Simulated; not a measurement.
# SiH₂O (triplet): wave-function methods side by side, cc-pVDZ, part 2 of 2

Gaussian basis; cc-pVDZ, core rule «outside noble gas», up to 6 orbitals frozen. The steps go on from the part before.

### 8 CCSDT(Q) on UHF

in.yaml reads:

```yaml
crystal:
  periodic: [false, false, false]
  atoms:
    - {symbol: Si, position_ang: [0.000000, 0.000000, 0.554993]}
    - {symbol: O, position_ang: [0.000000, 0.000000, -1.121434]}
    - {symbol: H, position_ang: [0.000000, 1.331946, 1.168229]}
    - {symbol: H, position_ang: [0.000000, -1.331946, 1.168229]}
basis:
  gaussian: {orbitals: cc-pVDZ}
magnetization: {spin_polarized: true, initial_magnetization: 2}
correlation: {method: ccsdt_q, electrons: outside_noble_gas}
```

Started as:

```bash
> dft run in.yaml --threads 1 --pin off --events-out ev --progress --plain --max-ram 2393MiB
```

Output, shortened:

```text
Functional definition: HF
  name "HF"
  cite "Fock, Z. Phys. 61, 126 (1930) doi:10.1007/BF01340294"
  parent pbe
[...]
748 factors; integrals over basis functions are off by at most 2.2e-7 eV
[...]
mean field -9928.42225279 eV, -364.8627880638 hartree, gradient 2.4e-6 eV, S^2 2.022658; 8 other end points of the search recorded, 0 dependent functions left out
determinant -9928.42225279 eV, -364.8627880638 hartree, with singles and doubles -9935.46420639 eV, -365.1215750852 hartree
determinant -9928.24552087 eV, -364.8562932855 hartree, with singles and doubles -9935.18242775 eV, -365.1112199114 hartree
determinant -9926.30736526 eV, -364.7850673804 hartree, with singles and doubles -9933.42695917 eV, -365.0467076309 hartree
determinant -9925.22569119 eV, -364.7453165916 hartree, with singles and doubles -9932.59376023 eV, -365.0160881347 hartree
determinant -9928.42225279 eV, -364.8627880638 hartree, with singles and doubles -9935.46575601 eV, -365.1216320326 hartree
determinant -9928.24552087 eV, -364.8562932855 hartree, with singles and doubles -9935.18356781 eV, -365.1112618079 hartree
6 core orbitals not correlated: weight in the atoms' cores, before any rotation towards them, 1.000 or more for the frozen orbitals, at most 0.000 for the correlated occupied ones
reference -9928.42225279 eV, -364.8627880638 hartree; 7, 5 occupied and 29, 31 virtual orbitals, 748 factors
second order -6.14406780 eV of doubles, -0.00000000 eV of singles
cycle   1  -6.72330407 eV  change   -5.8e-1 eV  update   7.8e-2
[...]
cycle  19  -7.22159975 eV  change   -1.1e-7 eV  update   8.6e-7
perturbative correction -0.01332629 eV, -0.0004897323 hartree
Total energy: -9935.65717884 eV, -365.1286666921 hartree
```

Wall time 21 s (1 thread of Arm Neoverse V1, shared host); peak memory 0.27 GiB.

From the report: ⟨S²⟩ of the determinant 2.023 (pure triplet: 2.00); correlation -7.2349 eV; T1 0.023; largest double amplitude 0.06.

### 9 CASSCF and MRCISD+Q, 12 electrons in 10 orbitals

in.yaml: that of step 8 with these lines changed.

```diff
@@ -9,3 +9,3 @@
   gaussian: {orbitals: cc-pVDZ}
-magnetization: {spin_polarized: true, initial_magnetization: 2}
-correlation: {method: ccsdt_q, electrons: outside_noble_gas}
+magnetization: {spin_polarized: false, initial_magnetization: 2}
+correlation: {method: fic_mrcisd_q, electrons: outside_noble_gas, active_space: {window: {electrons: 12, orbitals: 10}, shells: [{species: H, l: s, shell: 1}, {species: O, l: s, shell: 2}, {species: O, l: p, shell: 2}, {species: Si, l: s, shell: 3}, {species: Si, l: p, shell: 3}]}}
```

The command is unchanged.

Output, shortened:

```text
Functional definition: HF
  name "HF"
  cite "Fock, Z. Phys. 61, 126 (1930) doi:10.1007/BF01340294"
  parent pbe
[...]
748 factors; integrals over basis functions are off by at most 2.2e-7 eV
[...]
mean field -9928.21460577 eV, -364.8551571765 hartree, gradient 1.0e-6 eV, S^2 2.000000; 13 other end points of the search recorded, 0 dependent functions left out
reference -9928.21460577 eV, -364.8551571765 hartree; 13, 11 occupied and 29, 31 virtual orbitals, 748 factors
state -9929.86027928 eV, -364.9156345626 hartree
contracted CI cycle   1: correlation 0.00000000 eV, 0.0000000000 hartree, residual 2.37e1 eV
contracted CI cycle   2: correlation -5.16051554 eV, -0.1896454481 hartree, residual 4.29e0 eV
contracted CI cycle   3: correlation -5.37268000 eV, -0.1974423483 hartree, residual 9.90e-1 eV
contracted CI cycle   4: correlation -5.38486542 eV, -0.1978901543 hartree, residual 2.53e-1 eV
contracted CI cycle   5: correlation -5.38561506 eV, -0.1979177031 hartree, residual 6.06e-2 eV
contracted CI cycle   6: correlation -5.38566058 eV, -0.1979193757 hartree, residual 1.58e-2 eV
contracted CI cycle   7: correlation -5.38566371 eV, -0.1979194908 hartree, residual 3.93e-3 eV
contracted CI cycle   8: correlation -5.38566391 eV, -0.1979194980 hartree, residual 1.03e-3 eV
state -9929.86027928 eV, -364.9156345626 hartree; corrected -9935.60881417 eV, -365.1268893230 hartree
Total energy: -9935.60881417 eV, -365.1268893230 hartree
Checks for a lower state left out: starts, orbital_swaps
```

Wall time 8.5 s (1 thread of Arm Neoverse V1, shared host); peak memory 0.54 GiB.

From the report: 10,952 determinants; active occupations 2.00, 1.99, 1.98, 1.97, 1.97, 1.01, 1.00, 0.04, 0.02, 0.02.

### 10 CASSCF and MRCISD+Q(relaxed), 12 electrons in 10 orbitals

in.yaml reads:

```yaml
crystal:
  periodic: [false, false, false]
  atoms:
    - {symbol: Si, position_ang: [0.000000, 0.000000, 0.554993]}
    - {symbol: O, position_ang: [0.000000, 0.000000, -1.121434]}
    - {symbol: H, position_ang: [0.000000, 1.331946, 1.168229]}
    - {symbol: H, position_ang: [0.000000, -1.331946, 1.168229]}
basis:
  gaussian: {orbitals: cc-pVDZ}
magnetization: {spin_polarized: false, initial_magnetization: 2}
correlation: {method: fic_mrcisd_q_relaxed, electrons: outside_noble_gas, active_space: {window: {electrons: 12, orbitals: 10}, shells: [{species: H, l: s, shell: 1}, {species: O, l: s, shell: 2}, {species: O, l: p, shell: 2}, {species: Si, l: s, shell: 3}, {species: Si, l: p, shell: 3}]}}
```

Same command.

Output, shortened:

```text
Functional definition: HF
  name "HF"
  cite "Fock, Z. Phys. 61, 126 (1930) doi:10.1007/BF01340294"
  parent pbe
[...]
748 factors; integrals over basis functions are off by at most 2.2e-7 eV
[...]
mean field -9928.21460577 eV, -364.8551571765 hartree, gradient 1.0e-6 eV, S^2 2.000000; 13 other end points of the search recorded, 0 dependent functions left out
reference -9928.21460577 eV, -364.8551571765 hartree; 13, 11 occupied and 29, 31 virtual orbitals, 748 factors
state -9929.86027928 eV, -364.9156345626 hartree
contracted CI cycle   1: correlation -0.00000000 eV, -0.0000000000 hartree, residual 2.37e1 eV
contracted CI cycle   2: correlation -5.16051554 eV, -0.1896454481 hartree, residual 4.51e0 eV
contracted CI cycle   3: correlation -5.38335765 eV, -0.1978347445 hartree, residual 1.48e0 eV
contracted CI cycle   4: correlation -5.41020410 eV, -0.1988213336 hartree, residual 5.98e-1 eV
contracted CI cycle   5: correlation -5.41442558 eV, -0.1989764701 hartree, residual 2.74e-1 eV
contracted CI cycle   6: correlation -5.41543040 eV, -0.1990133965 hartree, residual 9.65e-2 eV
contracted CI cycle   7: correlation -5.41558088 eV, -0.1990189266 hartree, residual 4.66e-2 eV
contracted CI cycle   8: correlation -5.41561311 eV, -0.1990201109 hartree, residual 2.15e-2 eV
contracted CI cycle   9: correlation -5.41561964 eV, -0.1990203510 hartree, residual 9.74e-3 eV
contracted CI cycle  10: correlation -5.41562098 eV, -0.1990204002 hartree, residual 4.36e-3 eV
contracted CI cycle  11: correlation -5.41562123 eV, -0.1990204092 hartree, residual 1.88e-3 eV
contracted CI cycle  12: correlation -5.41562127 eV, -0.1990204110 hartree, residual 7.55e-4 eV
state -9929.86027928 eV, -364.9156345626 hartree; corrected -9935.64685608 eV, -365.1282873378 hartree
Total energy: -9935.64685608 eV, -365.1282873378 hartree
Checks for a lower state left out: starts, orbital_swaps
```

It took 11 s on 1 thread of Arm Neoverse V1, shared host; peak memory 0.55 GiB.

From the report: 10,952 determinants; active occupations 2.00, 1.99, 1.98, 1.97, 1.97, 1.01, 1.00, 0.04, 0.02, 0.02.

### 11 CASSCF and NEVPT2, 12 electrons in 10 orbitals

in.yaml reads:

```yaml
crystal:
  periodic: [false, false, false]
  atoms:
    - {symbol: Si, position_ang: [0.000000, 0.000000, 0.554993]}
    - {symbol: O, position_ang: [0.000000, 0.000000, -1.121434]}
    - {symbol: H, position_ang: [0.000000, 1.331946, 1.168229]}
    - {symbol: H, position_ang: [0.000000, -1.331946, 1.168229]}
basis:
  gaussian: {orbitals: cc-pVDZ}
magnetization: {spin_polarized: false, initial_magnetization: 2}
correlation: {method: sc_nevpt2, electrons: outside_noble_gas, active_space: {window: {electrons: 12, orbitals: 10}, shells: [{species: H, l: s, shell: 1}, {species: O, l: s, shell: 2}, {species: O, l: p, shell: 2}, {species: Si, l: s, shell: 3}, {species: Si, l: p, shell: 3}]}}
```

Launched as before.

Output, shortened:

```text
Functional definition: HF
  name "HF"
  cite "Fock, Z. Phys. 61, 126 (1930) doi:10.1007/BF01340294"
  parent pbe
[...]
748 factors; integrals over basis functions are off by at most 2.2e-7 eV
[...]
mean field -9928.21460577 eV, -364.8551571765 hartree, gradient 1.0e-6 eV, S^2 2.000000; 13 other end points of the search recorded, 0 dependent functions left out
reference -9928.21460577 eV, -364.8551571765 hartree; 13, 11 occupied and 29, 31 virtual orbitals, 748 factors
state -9929.86027928 eV, -364.9156345626 hartree
state -9929.86027928 eV, -364.9156345626 hartree; corrected -9934.50795700 eV, -365.0864335684 hartree
Total energy: -9934.50795700 eV, -365.0864335684 hartree
Checks for a lower state left out: starts, orbital_swaps
```

It took 5 s on 1 thread of Arm Neoverse V1, shared host.

From the report: 10,952 determinants; active occupations 2.00, 1.99, 1.98, 1.97, 1.97, 1.01, 1.00, 0.04, 0.02, 0.02.

### 12 How many determinants matter

Natural occupations of the CASSCF valence state about the gap (report; correlated orbitals 3 to 10): 1.981, 1.971, 1.970, 1.005, 1.002, 0.044, 0.018, 0.017. The count of effectively unpaired electrons, Σ n²(2 − n)², is 2.02; a single determinant of this spin has 2.

### 13 Misses and costs

The yardstick is UCCSDT(Q), where the cluster series has nearly closed. Rows without a time come out of other runs: HF, MP2 and CCSD of CCSD(T), CCSDT of CCSDT(Q), CASSCF and MRCISD of the multireference runs. The times of RCCSD(T), UCCSD(T) include forces.

Differences are taken before rounding.

```
                   method  energy from the lowest RHF (meV)  from UCCSDT(Q) (meV)   time
                      RHF                               0.0               +7442.7       
                      UHF                            -207.6               +7235.0       
                     RMP2                           -6367.7               +1074.9       
                     UMP2                           -6351.7               +1091.0       
                     CISD                           -6736.1                +706.6  3.5 s
                    RCCSD                           -7248.0                +194.7       
                    UCCSD                           -7251.2                +191.5       
                 RCCSD(T)                           -7401.5                 +41.2    7 s
                 UCCSD(T)                           -7400.7                 +41.9  5.5 s
                  BCCD(T)                           -7402.0                 +40.7  5.5 s
                   RCCSDT                           -7428.6                 +14.0       
                   UCCSDT                           -7429.3                 +13.3       
                RCCSDT(Q)                           -7440.6                  +2.0   25 s
                UCCSDT(Q)                           -7442.7                     0   21 s
           CASSCF valence                           -1645.8               +5796.9       
           NEVPT2 valence                           -6293.4               +1149.2    5 s
           MRCISD valence                           -7031.4                +411.2       
         MRCISD+Q valence                           -7394.3                 +48.4  8.5 s
MRCISD+Q(relaxed) valence                           -7432.3                 +10.3   11 s
```

Among the levels timed on like hardware and quicker than the yardstick, those that no quicker one beats, quickest first: CISD (3.5 s, +706.6 meV); BCCD(T) (5.5 s, +40.7 meV); MRCISD+Q(relaxed) valence (11 s, +10.3 meV).

With the free atoms at the same levels and basis (separate runs), the atomisation energy is 8.285 eV at UCCSDT(Q), 8.263 eV at RCCSD(T), 8.260 eV at UCCSD(T), 6.059 eV at RHF.

### 14 What came out

What follows sums up all 2 parts.

```
                                quantity                                                                              value
          UCCSDT(Q) below the RHF energy                                                                         -7.4427 eV
                     RMP2 from UCCSDT(Q)                                                                        +1074.9 meV
                     UMP2 from UCCSDT(Q)                                                                        +1091.0 meV
                    RCCSD from UCCSDT(Q)                                                                         +194.7 meV
                 RCCSD(T) from UCCSDT(Q)                                                                          +41.2 meV
                 UCCSD(T) from UCCSDT(Q)                                                                          +41.9 meV
                RCCSDT(Q) from UCCSDT(Q)                                                                           +2.0 meV
           NEVPT2 valence from UCCSDT(Q)                                                                        +1149.2 meV
         MRCISD+Q valence from UCCSDT(Q)                                                                          +48.4 meV
MRCISD+Q(relaxed) valence from UCCSDT(Q)                                                                          +10.3 meV
       levels within 1 kcal/mol (43 meV)  RCCSD(T), UCCSD(T), BCCD(T), RCCSDT, UCCSDT, RCCSDT(Q), MRCISD+Q(relaxed) valence
                           T1 diagnostic                                                                              0.025
          effectively unpaired electrons                                                                               2.02
```

RCCSD(T) misses by +41.2 meV, 0.6 % of the correlation energy. One determinant dominates. Of the multireference levels listed MRCISD+Q(relaxed) valence comes nearest in total energy (+10.3 meV), which doesn't show that its space is the better one. These misses are within one basis, not against nature; the frozen cores of restricted and unrestricted runs differ, which can shift their rows.

For cost: MRCISD+Q(relaxed) valence gets within 10.3 meV in 11 s, where UCCSDT(Q) took 21 s; the quickest level in the cost chart, CISD, takes 3.5 s and misses by 706.6 meV.
